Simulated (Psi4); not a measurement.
CHF₃, triplet, at the geometry of the source list (a higher spin typed on purpose: for a closed-shell molecule this is an excited state); B3LYP/def2-SVP (Psi4).

Input for Psi4:
```
memory 2 GB

molecule {
0 3
F     1.09170000   -0.61180000   -0.38280000
C     0.00120000    0.00460000    0.05840000
F    -1.06050000   -0.69170000   -0.33100000
F    -0.05690000    1.20690000   -0.50290000
H     0.02450000    0.09200000    1.15840000
}

set {
  basis def2-svp
  reference uks
}

energy('b3lyp')
print_variables()
```

Task: Write the output that Psi4 gives for this input, abridged.

Result: 
```
   => Loading Basis Set <=

    Name: DEF2-SVP
    Role: ORBITAL
    Keyword: BASIS

         ---------------------------------------------------------
                                   SCF
               by Justin Turney, Rob Parrish, Andy Simmonett
                          and Daniel G. A. Smith
                              UKS Reference
         ---------------------------------------------------------

  ==> Geometry <==

    Molecular point group: c1
    Full point group: C1

    Geometry (in Angstrom), charge = 0, multiplicity = 3:

       Center              X                  Y                   Z               Mass
    ------------   -----------------  -----------------  -----------------  -----------------
         F            1.098116396819    -0.587696390005    -0.079283263100    18.998403162730
         C            0.007616396819     0.028703609995     0.361916736900    12.000000000000
         F           -1.054083603181    -0.667596390005    -0.027483263100    18.998403162730
         F           -0.050483603181     1.231003609995    -0.199383263100    18.998403162730
         H            0.030916396819     0.116103609995     1.461916736900     1.007825032230

  Running in c1 symmetry.

  Rotational constants: A =      0.34805  B =      0.34802  C =      0.19118 [cm^-1]
  Rotational constants: A =  10434.27981  B =  10433.23574  C =   5731.41620 [MHz]
  Nuclear repulsion =  134.249340639185618

  Charge       = 0
  Multiplicity = 3
  Electrons    = 34
  Nalpha       = 18
  Nbeta        = 16

  ==> Algorithm <==

  SCF Algorithm Type is DF.
  DIIS enabled.
  MOM disabled.
  Fractional occupation disabled.
  Guess Type is SAD.
  Energy threshold   = 1.00e-06
  Density threshold  = 1.00e-06
  Integral threshold = 1.00e-12

  ==> Primary Basis <==

  Basis Set: DEF2-SVP
    Blend: DEF2-SVP
    Number of shells: 27
    Number of basis functions: 61
    Number of Cartesian functions: 65
    Spherical Harmonics?: true
    Max angular momentum: 2

  ==> DFT Potential <==

   => LibXC <=

    Version 7.1.2
    S. Lehtola, C. Steigemann, M. J. T. Oliveira, and M. A. L. Marques,  SoftwareX 7, 1–5 (2018) (10.1016/j.softx.2017.11.002)

   => Composite Functional: B3LYP <=

    B3LYP Hyb-GGA Exchange-Correlation Functional

    P. J. Stephens, F. J. Devlin, C. F. Chabalowski, and M. J. Frisch,  J. Phys. Chem. 98, 11623 (1994) (10.1021/j100096a001)

    Deriv               =              1
    GGA                 =           TRUE
    Meta                =          FALSE

    Exchange Hybrid     =           TRUE
    MP2 Hybrid          =          FALSE

   => Exchange Functionals <=

    0.0800   Slater exchange
    0.7200         Becke 88

   => Exact (HF) Exchange <=

    0.2000               HF

   => Correlation Functionals <=

    0.1900   Vosko, Wilk & Nusair (VWN5_RPA)
    0.8100   Lee, Yang & Parr

   => LibXC Density Thresholds  <==

    XC_HYB_GGA_XC_B3LYP:  1.00E-15

   => Molecular Quadrature <=

    Radial Scheme          =       TREUTLER
    Pruning Scheme         =           NONE
    Nuclear Scheme         =       TREUTLER

    Blocking Scheme        =         OCTREE
    BS radius alpha        =              1
    Pruning alpha          =              1
    Radial Points          =             75
    Spherical Points       =            302
    Total Points           =         108945
    Total Blocks           =            876
    Max Points             =            256
    Max Functions          =             60
    Weights Tolerance      =       1.00E-15

   => Loading Basis Set <=

    Name: (DEF2-SVP AUX)
    Role: JKFIT
    Keyword: DF_BASIS_SCF

  ==> Integral Setup <==

  SCF_SUBTYPE=INCORE selected. In-core MEM_DF algorithm will be used.
  Using in-core AOs.

  ==> MemDFJK: Density-Fitted J/K Matrices <==

    J tasked:                   Yes
    K tasked:                   Yes
    wK tasked:                   No
    Algorithm:                 Core
    Schwarz Cutoff:           1E-12
[...]

  ==> Pre-Iterations <==

  SCF Guess: Superposition of Atomic Densities via on-the-fly atomic UHF (no occupation information).

   -------------------------
    Irrep   Nso     Nmo
   -------------------------
     A         61      61
   -------------------------
    Total      61      61
   -------------------------

  ==> Iterations <==

                           Total Energy        Delta E     RMS |[F,P]|

   @DF-UKS iter SAD:  -337.77133155278710   -3.37771e+02   0.00000e+00
   @DF-UKS iter   1:  -337.54654698617259    2.24785e-01   3.98666e-03 ADIIS/DIIS
   @DF-UKS iter   2:  -337.56011962559421   -1.35726e-02   3.34086e-03 ADIIS/DIIS
   @DF-UKS iter   3:  -337.57088702505985   -1.07674e-02   1.26156e-03 ADIIS/DIIS
   @DF-UKS iter   4:  -337.57314443420785   -2.25741e-03   1.10264e-04 ADIIS/DIIS
   @DF-UKS iter   5:  -337.57322323395005   -7.87997e-05   5.86552e-05 DIIS
   @DF-UKS iter   6:  -337.57323319457271   -9.96062e-06   1.56491e-05 DIIS
   @DF-UKS iter   7:  -337.57323401419069   -8.19618e-07   5.75426e-06 DIIS
   @DF-UKS iter   8:  -337.57323409300398   -7.88133e-08   1.92065e-06 DIIS
   @DF-UKS iter   9:  -337.57323409612258   -3.11860e-09   1.84340e-06 DIIS
   @DF-UKS iter  10:  -337.57323410106329   -4.94072e-09   9.58775e-08 DIIS
  Energy and wave function converged.

  ==> Post-Iterations <==

   Electrons on quadrature grid:
      Nalpha   =   18.0000006479 ; deviation = 6.479e-07
      Nbeta    =   16.0000003872 ; deviation = 3.872e-07
      Ntotal   =   34.0000010351 ; deviation = 1.035e-06

   @Spin Contamination Metric:   2.851546402E-03
   @S^2 Expected:                2.000000000E+00
   @S^2 Observed:                2.002851546E+00
   @S   Expected:                1.000000000E+00
   @S   Observed:                1.000000000E+00

    Orbital Energies [Eh]
    ---------------------

    Alpha Occupied:

[...]
    Alpha Virtual:

[...]
      61A      3.757226

    Beta Occupied:

[...]
      16A     -0.495517

    Beta Virtual:

[...]
    Final Occupation by Irrep:
              A
    DOCC [    16 ]
    SOCC [     2 ]
    NA   [    18 ]
    NB   [    16 ]

  @DF-UKS Final Energy:  -337.57323410106329

   => Energetics <=

    Nuclear Repulsion Energy =            134.2493406391856183
    One-Electron Energy =                -732.8443239260914197
    Two-Electron Energy =                 290.9615787747247282
    DFT Exchange-Correlation Energy =     -29.9398295888822510
    Empirical Dispersion Energy =           0.0000000000000000
    VV10 Nonlocal Energy =                  0.0000000000000000
    Total Energy =                       -337.5732341010632922

  UHF NO Occupations:
  HONO-2 :   16  A 1.9992979
  HONO-1 :   17  A 1.0000000
  HONO-0 :   18  A 1.0000000
  LUNO+0 :   19  A 0.0007021
  LUNO+1 :   20  A 0.0003073
  LUNO+2 :   21  A 0.0003072
  LUNO+3 :   22  A 0.0000376

Computation Completed

Properties will be evaluated at   0.000000,   0.000000,   0.000000 [a0]

Properties computed using the SCF density matrix

 Multipole Moments:

 ------------------------------------------------------------------------------------
     Multipole            Electronic (a.u.)      Nuclear  (a.u.)        Total (a.u.)
 ------------------------------------------------------------------------------------

 L = 1.  Multiply by 2.5417464519 to convert [e a0] to [Debye]
 Dipole X            :         -0.0664564            0.0350686           -0.0313878
 Dipole Y            :         -0.2492564            0.1317569           -0.1174995
 Dipole Z            :         -3.1369822            1.6593100           -1.4776722
 Magnitude           :                                                    1.4826687

 ------------------------------------------------------------------------------------

  Variable Map:
  ----------------------------------------------------------------------------
[...]
  Array Variable Map:
  ----------------------------------------------------------------------------
[...]
[...]
```
